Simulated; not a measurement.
According to plane-wave PAW r²SCAN, TaNO in the monoclinic phase (P2_1/c; Ta on 4e, N on 4e, O on 4e) relaxes to a = 4.971 Å, b = 5.035 Å, c = 5.186 Å, β = 99.6°. Against the elements it lies at -2.16 eV/atom, with no fitted shifts.

The Kohn–Sham gap is 2.34 eV (indirect). The screened hybrid HSE06 puts the gap at 3.14 eV. Gap from r²SCAN with spin–orbit coupling: 2.34 eV. Electrons at the band edge weigh 0.71, 0.95, 1.1 mₑ (principal values). The hole mass is 0.60, 1.6, 6.4 mₑ (principal values).

An equation-of-state fit gives a bulk modulus of 271 GPa. Bader charges are Ta +2.84, N -1.58, O -1.26 e.

Measured, for comparison: gap (eV) 2.50 [optical gap; temperature not stated; as given in Shiyou Chen, Lin-Wang Wang, Applied Physics Letters (2011), arXiv:1110.5603] against 2.34 (2.34 with spin–orbit coupling); HSE06 3.14. The calculation is for a static lattice.

The first step of the workflow began from a Materials Project structure, measured or hypothetical; the Crystallography Open Database files this formula in space group No. 14, but the cells were not matched. Its standing as an ambient phase is unchecked. The cell was relaxed with r²SCAN under the symmetry of its start; whether a distortion lowers the energy is not shown. The run is not spin-polarised. The references are the lowest solids computed at this level, not always the standard phases (solids in place of the gases). Spin–orbit coupling is left out wherever it is not named.

Potentials: the later of the program's two PAW sets.
